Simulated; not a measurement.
### Question
WS2 in space group P6_3/mmc (No. 194; W on 2c, S on 4f) is relaxed with the unnamed program at the PBE level (PAW). What lattice parameters of the conventional cell result?

### Answer
a = 3.188 Å, c = 14.861 Å.

### Question
Give the free coordinates with the occupied sites.

### Answer
In one choice of origin and axes:

```json
[
 {"atom": "W", "site": "2c", "symmetry": "-6m2", "x": "0.3333", "y": "0.6667", "z": "0.2500"},
 {"atom": "S", "site": "4f", "symmetry": "3m.", "x": "0.6667", "y": "0.3333", "z": "0.1443"}
]
```

### Question
Is it a metal or does it have a gap at this level?

### Answer
A gap of 1.63 eV, indirect.

Measured, for comparison: gap (eV) 1.35 [bulk 2H; room temperature; as given in Carlos M. O. Bastos, Rafael Besse, Juarez L. F. Da Silva et al., Physical Review Materials (2019), arXiv:1903.08112] against 1.63 (no spin–orbit coupling); a (Å) 3.153 [room temperature; 300 K; as given in arXiv:1605.07067] against 3.188; c (Å) 12.323 [room temperature; 300 K; as given in arXiv:1605.07067] against 14.861 (so far off that another phase or state, or a fault of the measured value, is possible). The calculation is for a static lattice.

The cell was relaxed with PBE under the symmetry of its start. No spin polarisation was allowed. The volume lies over 15 % above that of the usual cell of this phase: another minimum, or an error of the functional. A crystal of weakly bound layers computed without a dispersion correction: the cell and the soft elastic constants depend strongly on that. Spin–orbit coupling is left out wherever it is not named.

Potentials: the later of the program's two PAW sets.
